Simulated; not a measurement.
# fcc Ni

Computed with PBEsol (PAW).

Settings: plane-wave cutoff 520 eV, 32×32×32 k mesh, Fermi–Dirac smearing 0.032 eV (set by the program), spin-polarised with parallel moments, scalar-relativistic PAW data made under PBE.

Cell: measured lattice: a = b = c = 3.524 Å, α = β = γ = 90.00°.

| Quantity | Value |
|---|---|
| elastic constant C11 | 260 GPa |
| elastic constant C12 | 136 GPa |
| elastic constant C44 | 127 GPa |
| Voigt–Reuss–Hill bulk modulus | 177 GPa |
| Voigt–Reuss–Hill shear modulus (Hill average) | 95.1 GPa |
| Young modulus | 242 GPa |
| Poisson ratio | 0.272 |

Measured, for comparison: elastic constant C11 261 GPa, elastic constant C12 151 GPa, elastic constant C44 132 GPa (0 K, low-temperature values given for 0 K; zero-point effects included; as tabulated in Li et al. (2021), arXiv:2102.01972). Computed (rounded) less measured: elastic constant C11 -0.4 %, elastic constant C12 -10 %, elastic constant C44 -4 %.

Note: the measured cell is larger than this level's own, so the crystal is under a tension of about 10.7 GPa, which softens it. The differences from measurement therefore don't show how PBEsol does at its own lattice constant.

Elastic constants are with the ions relaxed.

It cost about 16 core-minutes (a rough figure) of CPU time.
